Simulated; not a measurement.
**SiCl (doublet): the correlation ladder at distance Si1–Cl2 = 2.067 Å, cc-pVTZ**

Aim: climb from Hartree-Fock through coupled cluster and multireference methods for SiCl (doublet) at one geometry and basis, and see what each rung misses.

The runs use an electronic-structure code, Gaussian basis; cc-pVTZ, core rule «outside noble gas», up to 10 orbitals frozen.

The runs, in order: UHF; CCSD(T) on ROHF; CCSD(T) on UHF; BCCD(T) on ROHF; CISD as a restricted active space (open shells left free, so some higher excitations enter); CCSDT(Q) on ROHF; CCSDT(Q) on UHF; CASSCF and MRCISD+Q, 3 electrons in 3 orbitals; CASSCF and NEVPT2, 3 electrons in 3 orbitals; CASSCF and MRCISD+Q, 11 electrons in 8 orbitals; CASSCF and NEVPT4(SD), 11 electrons in 8 orbitals; CASSCF and NEVPT2, 11 electrons in 8 orbitals.

3 further runs of the same task are left out: 3 for a known fault of the program. Runs told in other sessions of the task aren't counted.

### Step 1. The system

The geometry derives from a PBE0/def2-TZVP stationary point (not a proven minimum). One bond is set to the value named and the two fragments are kept rigid.

2 atoms, charge 0, spin multiplicity 2.

Atoms are counted from 1 here; the program's logs count them from 0.

Bond lengths: Si1–Cl2 2.067 Å.

In the tables R marks a restricted open-shell determinant and U an unrestricted one; 'pair' is the active space of 3 electrons in 3 orbitals; 'valence' is the active space of 11 electrons in 8 orbitals; energies count from the table's Hartree-Fock row.

### Step 2. UHF

in.yaml reads:

```yaml
crystal:
  periodic: [false, false, false]
  atoms:
    - {symbol: Si, position_ang: [0.000000, 0.000000, 0.000000]}
    - {symbol: Cl, position_ang: [0.000000, 0.000000, 2.067100]}
basis:
  gaussian: {orbitals: cc-pVTZ}
magnetization: {spin_polarized: true, initial_magnetization: 1}
hamiltonian: {xc: hf}
output: {orbitals: {seedname: orbitals}}
```

The run is started by

```console
> dft run in.yaml --threads 1 --pin off --events-out ev --progress --plain --max-ram 4096MiB --backend cpu
```

Standard output:

```text
Functional definition: HF
  name "HF"
  cite "Fock, Z. Phys. 61, 126 (1930) doi:10.1007/BF01340294"
  parent pbe
  exchange = exact_x
  correlation = 0
409 factors; integrals over basis functions are off by at most 8.9e-4 eV
mean field evaluation 1: about -20365.6299 eV, gradient 8.2e0 eV
mean field evaluation 2: about -20365.7448 eV, gradient 8.4e0 eV
mean field evaluation 4: about -20366.4080 eV, gradient 1.3e0 eV
mean field evaluation 8: about -20366.4494 eV, gradient 7.8e-2 eV
mean field evaluation 16: about -20365.7226 eV, gradient 6.3e0 eV
mean field evaluation 32: about -20361.1427 eV, gradient 9.8e0 eV
mean field -20366.44973770 eV, -748.4532229851 hartree, gradient 1.5e-5 eV, S^2 0.774644; 0 other end points of the search recorded, 0 dependent functions left out
reference -20366.44973770 eV, -748.4532229851 hartree; 16, 15 occupied and 52, 53 virtual orbitals, 409 factors
Total energy: -20366.44973770 eV, -748.4532229851 hartree
```

Run time: 0.82 s. Hardware: 1 thread of AMD EPYC 7R13, shared host; peak memory 0.25 GiB.

From the report: ⟨S²⟩ of the determinant 0.775 (pure doublet: 0.75).

### Step 3. CCSD(T) on ROHF

in.yaml reads:

```yaml
crystal:
  periodic: [false, false, false]
  atoms:
    - {symbol: Si, position_ang: [0.000000, 0.000000, 0.000000]}
    - {symbol: Cl, position_ang: [0.000000, 0.000000, 2.067100]}
basis:
  gaussian: {orbitals: cc-pVTZ}
magnetization: {spin_polarized: false, initial_magnetization: 1}
correlation: {method: ccsd_t, electrons: outside_noble_gas}
output: {forces: true}
```

Same command.

Standard output, shortened:

```text
Functional definition: HF
  name "HF"
  cite "Fock, Z. Phys. 61, 126 (1930) doi:10.1007/BF01340294"
  parent pbe
[...]
409 factors; integrals over basis functions are off by at most 8.9e-4 eV
[...]
mean field -20366.30702319 eV, -748.4479783235 hartree, gradient 3.1e-6 eV, S^2 0.750000; 2 other end points of the search recorded, 0 dependent functions left out
[...]
10 core orbitals not correlated: weight in the atoms' cores, before any rotation towards them, 1.000 or more for the frozen orbitals, at most 0.000 for the correlated occupied ones
reference -20366.30702319 eV, -748.4479783235 hartree; 6, 5 occupied and 52, 53 virtual orbitals, 409 factors
second order -7.19855344 eV of doubles, -0.07327803 eV of singles
cycle   1  -7.79171882 eV  change   -5.2e-1 eV  update   7.1e-2
[...]
cycle  12  -8.05574369 eV  change   -1.5e-9 eV  update   6.6e-7
perturbative correction -0.35855644 eV, -0.0131767059 hartree
[...]
Total energy: -20374.72132332 eV, -748.7571981498 hartree
Atom 0 at     0.000000     0.000000     0.000000 Å, force     0.000000     0.000000    -0.276740 eV/Å
Atom 1 at     0.000000     0.000000     2.067100 Å, force    -0.000000    -0.000000     0.276740 eV/Å
Dipole moment:     0.000000    -0.000000    -0.163107 e Å
```

Wall time 8.5 s (1 thread of AMD EPYC 7R13, shared host); peak memory 0.29 GiB.

From the report: correlation -8.4143 eV; T1 0.020; largest double amplitude 0.08.

### Step 4. CCSD(T) on UHF

Changes to in.yaml since step 3:

```diff
@@ -7,3 +7,3 @@
   gaussian: {orbitals: cc-pVTZ}
-magnetization: {spin_polarized: false, initial_magnetization: 1}
+magnetization: {spin_polarized: true, initial_magnetization: 1}
 correlation: {method: ccsd_t, electrons: outside_noble_gas}
```

Launched as before.

Standard output, shortened:

```text
Functional definition: HF
  name "HF"
  cite "Fock, Z. Phys. 61, 126 (1930) doi:10.1007/BF01340294"
  parent pbe
[...]
409 factors; integrals over basis functions are off by at most 8.9e-4 eV
[...]
mean field -20366.44973770 eV, -748.4532229851 hartree, gradient 7.9e-6 eV, S^2 0.774644; 4 other end points of the search recorded, 0 dependent functions left out
10 core orbitals not correlated: weight in the atoms' cores, before any rotation towards them, 1.000 or more for the frozen orbitals, at most 0.000 for the correlated occupied ones
reference -20366.44973770 eV, -748.4532229851 hartree; 6, 5 occupied and 52, 53 virtual orbitals, 409 factors
second order -7.09977619 eV of doubles, -0.00000000 eV of singles
cycle   1  -7.62577569 eV  change   -5.3e-1 eV  update   7.4e-2
[...]
cycle  14  -7.91860967 eV  change   -1.4e-7 eV  update   1.6e-7
perturbative correction -0.35257257 eV, -0.0129568030 hartree
[...]
Total energy: -20374.72091994 eV, -748.7571833261 hartree
Atom 0 at     0.000000     0.000000     0.000000 Å, force     0.000000    -0.000000    -0.276776 eV/Å
Atom 1 at     0.000000     0.000000     2.067100 Å, force     0.000000     0.000000     0.276776 eV/Å
Dipole moment:    -0.000000     0.000000    -0.163357 e Å
```

Wall time 8.5 s (1 thread of AMD EPYC 7R13, shared host); peak memory 0.29 GiB.

From the report: ⟨S²⟩ of the determinant 0.775 (pure doublet: 0.75); correlation -8.2712 eV; T1 0.018; largest double amplitude 0.08.

### Step 5. BCCD(T) on ROHF

in.yaml reads:

```yaml
crystal:
  periodic: [false, false, false]
  atoms:
    - {symbol: Si, position_ang: [0.000000, 0.000000, 0.000000]}
    - {symbol: Cl, position_ang: [0.000000, 0.000000, 2.067100]}
basis:
  gaussian: {orbitals: cc-pVTZ}
magnetization: {spin_polarized: false, initial_magnetization: 1}
correlation: {method: bccd_t, electrons: outside_noble_gas}
```

Same command.

Standard output, shortened:

```text
Functional definition: HF
  name "HF"
  cite "Fock, Z. Phys. 61, 126 (1930) doi:10.1007/BF01340294"
  parent pbe
[...]
409 factors; integrals over basis functions are off by at most 8.9e-4 eV
[...]
mean field -20366.30702319 eV, -748.4479783235 hartree, gradient 3.1e-6 eV, S^2 0.750000; 2 other end points of the search recorded, 0 dependent functions left out
[...]
10 core orbitals not correlated: weight in the atoms' cores, before any rotation towards them, 1.000 or more for the frozen orbitals, at most 0.000 for the correlated occupied ones
reference -20366.30702319 eV, -748.4479783235 hartree; 6, 5 occupied and 52, 53 virtual orbitals, 409 factors
second order -7.19855344 eV of doubles, -0.07327803 eV of singles
cycle   1  -7.80592146 eV  change   -5.3e-1 eV  update   7.1e-2
[...]
cycle  10  -8.04888264 eV  change    9.0e-6 eV  update   5.6e-6
perturbative correction -0.36638178 eV, -0.0134642819 hartree
Total energy: -20374.72228760 eV, -748.7572335867 hartree
```

Run time: 2.8 s. Hardware: 1 thread of AMD EPYC 7R13, shared host; peak memory 0.25 GiB.

From the report: correlation -8.4153 eV; largest double amplitude 0.08.

### Step 6. CISD as a restricted active space (open shells left free, so some higher excitations enter)

Changes to in.yaml since step 5:

```diff
@@ -8,2 +8,2 @@
 magnetization: {spin_polarized: false, initial_magnetization: 1}
-correlation: {method: bccd_t, electrons: outside_noble_gas}
+correlation: {active_space: {ras: {orbitals: [5, 1, 52], electrons: 11, max_holes: 2, max_particles: 2}, fixed_orbitals: true}}
```

The command is unchanged.

Standard output:

```text
Functional definition: HF
  name "HF"
  cite "Fock, Z. Phys. 61, 126 (1930) doi:10.1007/BF01340294"
  parent pbe
  exchange = exact_x
  correlation = 0
409 factors; integrals over basis functions are off by at most 8.9e-4 eV
mean field evaluation 1: about -20365.6148 eV, gradient 1.1e1 eV
mean field evaluation 2: about -20365.7273 eV, gradient 1.1e1 eV
mean field evaluation 4: about -20366.2910 eV, gradient 1.1e0 eV
mean field evaluation 8: about -20366.3064 eV, gradient 2.7e-1 eV
mean field evaluation 16: about -20365.9550 eV, gradient 5.4e0 eV
mean field -20366.30702319 eV, -748.4479783235 hartree, gradient 3.1e-6 eV, S^2 0.750000; 2 other end points of the search recorded, 0 dependent functions left out
reference -20366.30702319 eV, -748.4479783235 hartree; 16, 15 occupied and 52, 53 virtual orbitals, 409 factors
state -20373.66525072 eV, -748.7183881978 hartree
Total energy: -20373.66525072 eV, -748.7183881978 hartree
```

Run time: 6.5 s. Hardware: 1 thread of AMD EPYC 7R13, shared host; peak memory 0.25 GiB.

From the report: 46,106 determinants.

### Step 7. CCSDT(Q) on ROHF

Changes to in.yaml since step 6:

```diff
@@ -8,2 +8,2 @@
 magnetization: {spin_polarized: false, initial_magnetization: 1}
-correlation: {active_space: {ras: {orbitals: [5, 1, 52], electrons: 11, max_holes: 2, max_particles: 2}, fixed_orbitals: true}}
+correlation: {method: ccsdt_q, electrons: outside_noble_gas}
```

The run is started by

```console
> dft run in.yaml --threads 2 --pin off --events-out ev --progress --plain --max-ram 24576MiB --backend cuda --devices 0, --max-vram 18GiB
```

Standard output, shortened:

```text
Functional definition: HF
  name "HF"
  cite "Fock, Z. Phys. 61, 126 (1930) doi:10.1007/BF01340294"
  parent pbe
[...]
773 factors; integrals over basis functions are off by at most 1.7e-7 eV
[...]
mean field -20366.30704097 eV, -748.4479789768 hartree, gradient 3.3e-6 eV, S^2 0.750000; 2 other end points of the search recorded, 0 dependent functions left out
[...]
10 core orbitals not correlated: weight in the atoms' cores, before any rotation towards them, 1.000 or more for the frozen orbitals, at most 0.000 for the correlated occupied ones
reference -20366.30704097 eV, -748.4479789768 hartree; 6, 5 occupied and 52, 53 virtual orbitals, 773 factors
second order -7.19857027 eV of doubles, -0.07327799 eV of singles
cycle   1  -7.79171561 eV  change   -5.2e-1 eV  update   8.8e-2
[...]
cycle  16  -8.44247696 eV  change    6.9e-7 eV  update   8.9e-7
perturbative correction -0.01754814 eV, -0.0006448822 hartree
Total energy: -20374.76706607 eV, -748.7588791649 hartree
```

Wall time 6 s (1 × H100 (card shared with other runs) with 2 threads of AMD EPYC 7R13, shared host); peak host memory 0.84 GiB.

From the report: correlation -8.4600 eV; T1 0.021; largest double amplitude 0.08.

### Step 8. CCSDT(Q) on UHF

Changes to in.yaml since step 7:

```diff
@@ -7,3 +7,3 @@
   gaussian: {orbitals: cc-pVTZ}
-magnetization: {spin_polarized: false, initial_magnetization: 1}
+magnetization: {spin_polarized: true, initial_magnetization: 1}
 correlation: {method: ccsdt_q, electrons: outside_noble_gas}
```

Same command.

Standard output, shortened:

```text
Functional definition: HF
  name "HF"
  cite "Fock, Z. Phys. 61, 126 (1930) doi:10.1007/BF01340294"
  parent pbe
[...]
773 factors; integrals over basis functions are off by at most 1.7e-7 eV
[...]
mean field -20366.44975562 eV, -748.4532236434 hartree, gradient 8.3e-6 eV, S^2 0.774644; 4 other end points of the search recorded, 0 dependent functions left out
10 core orbitals not correlated: weight in the atoms' cores, before any rotation towards them, 1.000 or more for the frozen orbitals, at most 0.000 for the correlated occupied ones
reference -20366.44975562 eV, -748.4532236434 hartree; 6, 5 occupied and 52, 53 virtual orbitals, 773 factors
second order -7.09979213 eV of doubles, -0.00000000 eV of singles
cycle   1  -7.62577211 eV  change   -5.3e-1 eV  update   8.9e-2
[...]
cycle  16  -8.30061956 eV  change    6.1e-7 eV  update   1.2e-6
perturbative correction -0.01898392 eV, -0.0006976463 hartree
Total energy: -20374.76935910 eV, -748.7589634321 hartree
```

It took 4.1 s on 1 × H100 (card shared with other runs) with 2 threads of AMD EPYC 7R13, shared host; peak host memory 0.84 GiB.

From the report: ⟨S²⟩ of the determinant 0.775 (pure doublet: 0.75); correlation -8.3196 eV; T1 0.019; largest double amplitude 0.08.

(Continued in part 2 of 2.)
